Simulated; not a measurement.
Task: ZnCu$_{2}$SnS$_{4}$ in space group I-4 (No. 82; Pearson symbol tI16) is relaxed with DFT-PBEsol with PAW potentials. What lattice parameters of the conventional cell result?

Result: a = 5.373 Å, c = 10.754 Å.

Task: Give the free coordinates with the occupied sites.

Result: In one choice of origin and axes:

```json
[
 {"atom": "Cu", "site": "2a", "symmetry": "-4..", "x": "0.0000", "y": "0.0000", "z": "0.0000"},
 {"atom": "Cu", "site": "2c", "symmetry": "-4..", "x": "0.0000", "y": "0.5000", "z": "0.2500"},
 {"atom": "Zn", "site": "2d", "symmetry": "-4..", "x": "0.5000", "y": "0.0000", "z": "0.2500"},
 {"atom": "Sn", "site": "2b", "symmetry": "-4..", "x": "0.0000", "y": "0.0000", "z": "0.5000"},
 {"atom": "S", "site": "8g", "symmetry": "1", "x": "0.2596", "y": "0.2686", "z": "0.3701"}
]
```

Task: Is it a metal or does it have a gap at this level?

Result: A gap of 0.11 eV, direct.

Measured, for comparison: c (Å) 10.871 [temperature not stated; as given in S. Poyyapakkam Ramkumar, Y. Gillet, A. Miglio et al., Physical review. B. (2016), arXiv:1610.05678] against 10.754. The calculation is for a static lattice.

The PBEsol relaxation kept the symmetry of its start. No spin polarisation was allowed. Spin–orbit coupling is left out wherever it is not named.

Potentials: the later of the program's two PAW sets.
